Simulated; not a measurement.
# SiCO (triplet): one geometry, many settings

What do other methods and options give for SiCO (triplet) at this geometry, and how long do they take?

Method: the settings change from run to run; program: unnamed code, Gaussian basis.

14 further runs of the same task are left out: 8 that didn't finish, 6 set aside as unsound or not needed.

## Step 1: The geometry

The geometry is a PBE0/def2-TZVP stationary point (not a proven minimum) of the parent state, kept for this charge and spin.

3 atoms, charge 0, spin multiplicity 3.

Atoms are counted from 1 here; the program's logs count them from 0.

Bond lengths: C1–Si2 1.831 Å, Si2–O3 1.514 Å. Angles: C1–Si2–O3 180.0°.

## Step 2: BCCD/STO-3G

Input file in.yaml:

```yaml
crystal:
  periodic: [false, false, false]
  atoms:
    - {symbol: C, position_ang: [0.000000, 0.000000, -1.725733]}
    - {symbol: Si, position_ang: [0.000000, 0.000000, 0.105667]}
    - {symbol: O, position_ang: [0.000000, 0.000000, 1.620067]}
basis:
  gaussian: {orbitals: STO-3G}
magnetization: {spin_polarized: false, initial_magnetization: 2}
hamiltonian: {xc: {name: PBE0}}
correlation: {method: bccd, electrons: outside_noble_gas}
scf: {omitted_lower_state_checks: [cluster_reference]}
```

Started as:

```
dft run in.yaml --threads 1 --pin off --events-out ev --progress --plain --max-ram 2393MiB
```

What it wrote:

```text
Functional definition: PBE0
  name "PBE0"
  cite "Adamo & Barone, J. Chem. Phys. 110, 6158 (1999) doi:10.1063/1.478522"
  cite "Perdew, Burke & Ernzerhof, Phys. Rev. Lett. 77, 3865 (1996) doi:10.1103/PhysRevLett.77.3865"
  parent pbe
  parameter a = 0.25
  parameter kappa = 0.804
  parameter beta = 0.06672455060314922
  exchange = (1 - a)*pbe_x(kappa = kappa, mu = beta*pi^2/3) + a*exact_x
  correlation = pbe_c(beta = beta)
these checks for a lower state are left out or cut short: cluster_reference
230 factors; integrals over basis functions are off by at most 3.0e-5 eV
mean field evaluation 1: about -10809.9329 eV, gradient 3.6e1 eV
mean field evaluation 2: about -10809.9288 eV, gradient 3.6e1 eV
mean field evaluation 4: about -10804.1343 eV, gradient 4.2e1 eV
mean field evaluation 8: about -10815.2361 eV, gradient 2.1e-1 eV
mean field evaluation 16: about -10815.2353 eV, gradient 2.2e-6 eV
mean field -10815.23529218 eV, -397.4525661580 hartree, gradient 2.2e-6 eV, S^2 2.000000; 0 other end points of the search recorded, 0 dependent functions left out
7 core orbitals not correlated: weight in the atoms' cores, before any rotation towards them, 0.999 or more for the frozen orbitals, at most 0.000 for the correlated occupied ones
reference -10790.70879283 eV, -396.5512339315 hartree; 8, 6 occupied and 4, 6 virtual orbitals, 230 factors
second order -5.78083215 eV of doubles, -0.60298532 eV of singles
cycle   1  -3.40409165 eV  change     2.9e0 eV  update   3.2e-1
cycle   2  -5.21311086 eV  change    -1.8e0 eV  update   2.8e-1
cycle   3  -5.29907739 eV  change   -8.6e-2 eV  update   5.1e-2
cycle   4  -5.32378806 eV  change   -2.5e-2 eV  update   2.5e-2
cycle   5  -5.36274357 eV  change   -3.9e-2 eV  update   1.4e-2
cycle   6  -5.37073482 eV  change   -8.0e-3 eV  update   7.3e-3
cycle   7  -5.36476653 eV  change    6.0e-3 eV  update   3.7e-3
cycle   8  -5.36680889 eV  change   -2.0e-3 eV  update   1.9e-3
cycle   9  -5.36777868 eV  change   -9.7e-4 eV  update   1.2e-3
cycle  10  -5.36870658 eV  change   -9.3e-4 eV  update   5.4e-4
cycle  11  -5.36819509 eV  change    5.1e-4 eV  update   2.4e-4
cycle  12  -5.36826877 eV  change   -7.4e-5 eV  update   1.1e-4
cycle  13  -5.36832743 eV  change   -5.9e-5 eV  update   4.8e-5
cycle  14  -5.36829274 eV  change    3.5e-5 eV  update   2.7e-5
cycle  15  -5.36831346 eV  change   -2.1e-5 eV  update   1.4e-5
cycle  16  -5.36831344 eV  change    2.1e-8 eV  update   8.9e-6
WARN: the results are in doubt because among natural orbitals full CI differs from the method by -0.640 eV
Total energy: -10796.07710628 eV, -396.7485158118 hartree
In doubt: among natural orbitals full CI differs from the method by -0.640 eV
Checks for a lower state left out: cluster_reference
```

Run time: 0.99 s. Hardware: 1 thread of Arm Neoverse V1, shared host.

From the report: correlation -5.3683 eV; largest double amplitude 0.11. The program marks this result as in doubt; its last lines say why.

## Step 3: HF/cc-pVDZ

Input file in.yaml:

```yaml
crystal:
  periodic: [false, false, false]
  atoms:
    - {symbol: C, position_ang: [0.000000, 0.000000, -1.725733]}
    - {symbol: Si, position_ang: [0.000000, 0.000000, 0.105667]}
    - {symbol: O, position_ang: [0.000000, 0.000000, 1.620067]}
basis:
  gaussian: {orbitals: cc-pVDZ}
magnetization: {spin_polarized: true, initial_magnetization: 2}
hamiltonian: {xc: hf}
accuracy: high
output: {orbitals: {seedname: orbitals}}
```

Launched as before.

What it wrote:

```text
Functional definition: HF
  name "HF"
  cite "Fock, Z. Phys. 61, 126 (1930) doi:10.1007/BF01340294"
  parent pbe
  exchange = exact_x
  correlation = 0
892 factors; integrals over basis functions are off by at most 3.8e-9 eV
mean field evaluation 1: about -10920.3323 eV, gradient 3.1e1 eV
mean field evaluation 2: about -10920.3457 eV, gradient 3.1e1 eV
mean field evaluation 4: about -10924.8327 eV, gradient 2.6e0 eV
mean field evaluation 8: about -10924.9207 eV, gradient 1.7e-1 eV
mean field evaluation 16: about -10924.9218 eV, gradient 1.2e-8 eV
mean field evaluation 32: about -10920.7981 eV, gradient 4.4e0 eV
mean field -10924.92178254 eV, -401.4834703305 hartree, gradient 1.2e-8 eV, S^2 2.017564; 1 other end points of the search recorded, 0 dependent functions left out
reference -10924.92178254 eV, -401.4834703305 hartree; 15, 13 occupied and 31, 33 virtual orbitals, 892 factors
Total energy: -10924.92178254 eV, -401.4834703305 hartree
```

It took 1.1 s on 1 thread of Arm Neoverse V1, shared host.

From the report: ⟨S²⟩ of the determinant 2.018 (pure triplet: 2.00).

## Step 4: CASSCF(4,5)/cc-pVDZ

in.yaml: that of step 3 with these lines changed.

```diff
@@ -8,5 +8,6 @@
   gaussian: {orbitals: cc-pVDZ}
-magnetization: {spin_polarized: true, initial_magnetization: 2}
-hamiltonian: {xc: hf}
+magnetization: {spin_polarized: false, initial_magnetization: 2}
+correlation: {active_space: {window: {electrons: 4, orbitals: 5}}}
 accuracy: high
-output: {orbitals: {seedname: orbitals}}
+scf: {lower_state_search: off}
+output: {forces: true}
```

The command is unchanged.

What it wrote:

```text
Functional definition: HF
  name "HF"
  cite "Fock, Z. Phys. 61, 126 (1930) doi:10.1007/BF01340294"
  parent pbe
  exchange = exact_x
  correlation = 0
these checks for a lower state are left out or cut short: stability, starts, cluster_reference, orbital_swaps, neighbouring_geometries, increment
892 factors; integrals over basis functions are off by at most 3.8e-9 eV
mean field evaluation 1: about -10919.9379 eV, gradient 4.4e1 eV
mean field evaluation 2: about -10919.9512 eV, gradient 4.4e1 eV
mean field evaluation 4: about -10924.0031 eV, gradient 1.2e1 eV
mean field evaluation 8: about -10924.8061 eV, gradient 4.1e-1 eV
mean field -10924.80717098 eV, -401.4792584332 hartree, gradient 1.6e-8 eV, S^2 2.000000; 0 other end points of the search recorded, 0 dependent functions left out
reference -10924.80717098 eV, -401.4792584332 hartree; 15, 13 occupied and 31, 33 virtual orbitals, 892 factors
state -10925.68072256 eV, -401.5113608617 hartree
the calculation of the forces begins
Total energy: -10925.68072256 eV, -401.5113608617 hartree
Atom 0 at     0.000000     0.000000    -1.725733 Å, force     0.000000    -0.000000    -0.854271 eV/Å
Atom 1 at     0.000000     0.000000     0.105667 Å, force    -0.000000    -0.000000     1.586111 eV/Å
Atom 2 at     0.000000     0.000000     1.620067 Å, force     0.000000     0.000000    -0.731840 eV/Å
Dipole moment:    -0.000000    -0.000000    -0.260295 e Å
Checks for a lower state left out: stability, starts, cluster_reference, orbital_swaps, neighbouring_geometries, increment
```

Run time: 1.4 s. Hardware: 1 thread of Arm Neoverse V1, shared host.

From the report: 100 determinants; active occupations 1.94, 1.00, 0.99, 0.05, 0.02.

## Step 5: CCSD on ROHF/6-31G

in.yaml: that of step 4 with these lines changed.

```diff
@@ -7,7 +7,6 @@
 basis:
-  gaussian: {orbitals: cc-pVDZ}
+  gaussian: {orbitals: 6-31G}
 magnetization: {spin_polarized: false, initial_magnetization: 2}
-correlation: {active_space: {window: {electrons: 4, orbitals: 5}}}
+correlation: {method: ccsd, electrons: valence}
 accuracy: high
-scf: {lower_state_search: off}
 output: {forces: true}
```

Same command.

What it wrote:

```text
Functional definition: HF
  name "HF"
  cite "Fock, Z. Phys. 61, 126 (1930) doi:10.1007/BF01340294"
  parent pbe
  exchange = exact_x
  correlation = 0
637 factors; integrals over basis functions are off by at most 3.1e-9 eV
mean field evaluation 1: about -10915.9882 eV, gradient 4.5e1 eV
mean field evaluation 2: about -10916.0824 eV, gradient 4.5e1 eV
mean field evaluation 4: about -10920.1591 eV, gradient 1.4e1 eV
mean field evaluation 8: about -10921.3304 eV, gradient 9.4e-1 eV
mean field evaluation 16: about -10921.3649 eV, gradient 1.2e-4 eV
mean field evaluation 32: about -10921.3644 eV, gradient 1.4e-1 eV
mean field evaluation 64: about -10916.5774 eV, gradient 1.8e1 eV
mean field evaluation 96: about -10913.2814 eV, gradient 2.8e1 eV
mean field evaluation 128: about -10916.5559 eV, gradient 1.1e0 eV
mean field evaluation 160: about -10918.1446 eV, gradient 3.6e-4 eV
mean field evaluation 192: about -10914.7074 eV, gradient 1.4e1 eV
mean field evaluation 224: about -10917.8681 eV, gradient 1.2e-3 eV
mean field evaluation 256: about -10916.2924 eV, gradient 1.1e1 eV
mean field evaluation 288: about -10915.5537 eV, gradient 5.5e-2 eV
mean field evaluation 320: about -10919.4479 eV, gradient 3.2e-2 eV
mean field evaluation 352: about -10913.9575 eV, gradient 3.0e0 eV
mean field evaluation 384: about -10912.9991 eV, gradient 1.1e1 eV
mean field evaluation 416: about -10914.2764 eV, gradient 9.4e-2 eV
mean field evaluation 448: about -10913.7298 eV, gradient 2.0e-4 eV
mean field evaluation 480: about -10913.8315 eV, gradient 1.2e1 eV
mean field evaluation 512: about -10913.2119 eV, gradient 3.5e-4 eV
mean field evaluation 544: about -10921.2437 eV, gradient 4.4e0 eV
mean field evaluation 576: about -10917.8681 eV, gradient 1.3e-8 eV
mean field -10921.36486393 eV, -401.3527559825 hartree, gradient 2.5e-8 eV, S^2 2.000000; 4 other end points of the search recorded, 0 dependent functions left out
mean field evaluation 608: about -10921.4521 eV, gradient 1.3e0 eV
mean field evaluation 640: about -10920.2742 eV, gradient 8.3e-1 eV
mean field evaluation 672: about -10917.9024 eV, gradient 8.0e-1 eV
determinant -10921.36486393 eV, -401.3527559825 hartree, with singles and doubles -10928.45503437 eV, -401.6133149401 hartree
determinant -10919.44793068 eV, -401.2823099850 hartree, with singles and doubles -10926.88930449 eV, -401.5557754285 hartree
determinant -10918.14459931 eV, -401.2344134405 hartree, with singles and doubles -10925.38751463 eV, -401.5005856690 hartree
determinant -10917.86807587 eV, -401.2242513914 hartree, with singles and doubles -10924.65166922 eV, -401.4735438490 hartree
7 core orbitals not correlated: weight in the atoms' cores, before any rotation towards them, 1.000 or more for the frozen orbitals, at most 0.000 for the correlated occupied ones
reference -10921.36486393 eV, -401.3527559825 hartree; 8, 6 occupied and 16, 18 virtual orbitals, 637 factors
second order -6.92194102 eV of doubles, -0.04077195 eV of singles
cycle   1  -7.09259857 eV  change   -2.4e-3 eV  update   4.1e-3
cycle   2  -7.09265767 eV  change   -5.9e-5 eV  update   3.2e-3
cycle   3  -7.09343772 eV  change   -7.8e-4 eV  update   1.9e-3
cycle   4  -7.09563573 eV  change   -2.2e-3 eV  update   6.2e-4
cycle   5  -7.09683110 eV  change   -1.2e-3 eV  update   2.3e-4
cycle   6  -7.09672702 eV  change    1.0e-4 eV  update   8.8e-5
cycle   7  -7.09679691 eV  change   -7.0e-5 eV  update   4.3e-5
cycle   8  -7.09674044 eV  change    5.6e-5 eV  update   2.3e-5
cycle   9  -7.09672496 eV  change    1.5e-5 eV  update   1.2e-5
cycle  10  -7.09672341 eV  change    1.6e-6 eV  update   6.1e-6
cycle  11  -7.09672701 eV  change   -3.6e-6 eV  update   3.8e-6
cycle  12  -7.09672693 eV  change    7.4e-8 eV  update   2.3e-6
cycle  13  -7.09672597 eV  change    9.7e-7 eV  update   1.0e-6
cycle  14  -7.09672586 eV  change    1.0e-7 eV  update   4.7e-7
cycle  15  -7.09672606 eV  change   -2.0e-7 eV  update   3.1e-7
cycle  16  -7.09672647 eV  change   -4.1e-7 eV  update   1.6e-7
cycle  17  -7.09672665 eV  change   -1.7e-7 eV  update   7.6e-8
cycle  18  -7.09672571 eV  change    9.4e-7 eV  update   1.8e-7
cycle  19  -7.09672577 eV  change   -5.8e-8 eV  update   9.5e-8
cycle  20  -7.09672561 eV  change    1.6e-7 eV  update   4.3e-8
cycle  21  -7.09672562 eV  change   -4.4e-9 eV  update   2.2e-8
cycle  22  -7.09672561 eV  change    7.3e-9 eV  update   1.1e-8
cycle  23  -7.09672561 eV  change   -5.0e-9 eV  update   5.2e-9
cycle  24  -7.09672561 eV  change    1.2e-9 eV  update   2.2e-9
cycle  25  -7.09672561 eV  change   -1.1e-9 eV  update   1.1e-9
WARN: the results are in doubt because among natural orbitals full CI differs from the method by -0.299 eV
the calculation of the forces begins
Total energy: -10928.46158954 eV, -401.6135558384 hartree
Atom 0 at     0.000000     0.000000    -1.725733 Å, force    -0.000000     0.000000    -2.253393 eV/Å
Atom 1 at     0.000000     0.000000     0.105667 Å, force     0.000000    -0.000000    -2.699451 eV/Å
Atom 2 at     0.000000     0.000000     1.620067 Å, force    -0.000000     0.000000     4.952844 eV/Å
Dipole moment:     0.000000    -0.000000    -0.163405 e Å
In doubt: among natural orbitals full CI differs from the method by -0.299 eV
```

Run time: 4.7 s. Hardware: 1 thread of Arm Neoverse V1, shared host.

From the report: correlation -7.0967 eV; T1 0.044; largest double amplitude 0.08. Mind the lines of doubt at the end of the log.

## Step 6: MP2 on UHF/cc-pVDZ

Input file in.yaml:

```yaml
crystal:
  periodic: [false, false, false]
  atoms:
    - {symbol: C, position_ang: [0.000000, 0.000000, -1.725733]}
    - {symbol: Si, position_ang: [0.000000, 0.000000, 0.105667]}
    - {symbol: O, position_ang: [0.000000, 0.000000, 1.620067]}
basis:
  gaussian: {orbitals: cc-pVDZ}
magnetization: {spin_polarized: true, initial_magnetization: 2}
hamiltonian: {pseudopotentials: {relativity: none}}
correlation: {method: mp2, electrons: outside_noble_gas}
```

Same command.

What it wrote:

```text
Functional definition: HF
  name "HF"
  cite "Fock, Z. Phys. 61, 126 (1930) doi:10.1007/BF01340294"
  parent pbe
  exchange = exact_x
  correlation = 0
447 factors; integrals over basis functions are off by at most 7.6e-4 eV
mean field evaluation 1: about -10920.3460 eV, gradient 3.1e1 eV
mean field evaluation 2: about -10920.3509 eV, gradient 3.1e1 eV
mean field evaluation 4: about -10924.8335 eV, gradient 2.6e0 eV
mean field evaluation 8: about -10924.9205 eV, gradient 1.7e-1 eV
mean field evaluation 16: about -10921.5505 eV, gradient 2.1e-1 eV
mean field evaluation 32: about -10923.4748 eV, gradient 1.0e0 eV
mean field evaluation 64: about -10923.3399 eV, gradient 1.2e-1 eV
mean field -10924.92166655 eV, -401.4834660677 hartree, gradient 4.3e-6 eV, S^2 2.017564; 8 other end points of the search recorded, 0 dependent functions left out
7 core orbitals not correlated: weight in the atoms' cores, before any rotation towards them, 1.000 or more for the frozen orbitals, at most 0.000 for the correlated occupied ones
reference -10924.92166655 eV, -401.4834660677 hartree; 8, 6 occupied and 31, 33 virtual orbitals, 447 factors
second order -9.77173872 eV of doubles, -0.00000000 eV of singles
Total energy: -10934.69340527 eV, -401.8425708423 hartree
```

It took 1.2 s on 1 thread of Arm Neoverse V1, shared host.

From the report: ⟨S²⟩ of the determinant 2.018 (pure triplet: 2.00).

## Step 7: BCCD(T) on UHF/cc-pVDZ

in.yaml: that of step 6 with these lines changed.

```diff
@@ -9,3 +9,3 @@
 magnetization: {spin_polarized: true, initial_magnetization: 2}
-hamiltonian: {pseudopotentials: {relativity: none}}
-correlation: {method: mp2, electrons: outside_noble_gas}
+correlation: {method: bccd_t, electrons: outside_noble_gas}
+scf: {lower_state_search: off}
```

Same command.

What it wrote:

```text
Functional definition: HF
  name "HF"
  cite "Fock, Z. Phys. 61, 126 (1930) doi:10.1007/BF01340294"
  parent pbe
  exchange = exact_x
  correlation = 0
these checks for a lower state are left out or cut short: stability, starts, cluster_reference, orbital_swaps, neighbouring_geometries, increment
447 factors; integrals over basis functions are off by at most 7.6e-4 eV
mean field evaluation 1: about -10920.3460 eV, gradient 3.1e1 eV
mean field evaluation 2: about -10920.3509 eV, gradient 3.1e1 eV
mean field evaluation 4: about -10924.8335 eV, gradient 2.6e0 eV
mean field evaluation 8: about -10924.9205 eV, gradient 1.7e-1 eV
mean field -10924.92166655 eV, -401.4834660677 hartree, gradient 4.3e-6 eV, S^2 2.017564; 0 other end points of the search recorded, 0 dependent functions left out
7 core orbitals not correlated: weight in the atoms' cores, before any rotation towards them, 1.000 or more for the frozen orbitals, at most 0.000 for the correlated occupied ones
reference -10924.92166655 eV, -401.4834660677 hartree; 8, 6 occupied and 31, 33 virtual orbitals, 447 factors
second order -9.77173872 eV of doubles, -0.00000000 eV of singles
cycle   1  -9.60168793 eV  change    1.7e-1 eV  update   1.5e-1
cycle   2  -10.04892703 eV  change   -4.5e-1 eV  update   8.0e-2
cycle   3  -10.19986469 eV  change   -1.5e-1 eV  update   4.0e-2
cycle   4  -10.20029507 eV  change   -4.3e-4 eV  update   1.6e-2
cycle   5  -10.18155116 eV  change    1.9e-2 eV  update   6.0e-3
cycle   6  -10.18194732 eV  change   -4.0e-4 eV  update   3.4e-3
cycle   7  -10.18151483 eV  change    4.3e-4 eV  update   1.9e-3
cycle   8  -10.18166923 eV  change   -1.5e-4 eV  update   8.9e-4
cycle   9  -10.18182454 eV  change   -1.6e-4 eV  update   4.9e-4
cycle  10  -10.18198436 eV  change   -1.6e-4 eV  update   2.7e-4
cycle  11  -10.18187176 eV  change    1.1e-4 eV  update   1.3e-4
cycle  12  -10.18192667 eV  change   -5.5e-5 eV  update   7.4e-5
cycle  13  -10.18191559 eV  change    1.1e-5 eV  update   3.6e-5
cycle  14  -10.18191286 eV  change    2.7e-6 eV  update   2.3e-5
cycle  15  -10.18194090 eV  change   -2.8e-5 eV  update   1.1e-5
cycle  16  -10.18193053 eV  change    1.0e-5 eV  update   6.3e-6
perturbative correction -0.57649771 eV, -0.0211858999 hartree
Total energy: -10935.68009479 eV, -401.8788310132 hartree
Checks for a lower state left out: stability, starts, cluster_reference, orbital_swaps, neighbouring_geometries, increment
```

Run time: 1.5 s. Hardware: 1 thread of Arm Neoverse V1, shared host.

From the report: ⟨S²⟩ of the determinant 2.018 (pure triplet: 2.00); correlation -10.7584 eV; largest double amplitude 0.08.

[end of part 1 of 2]
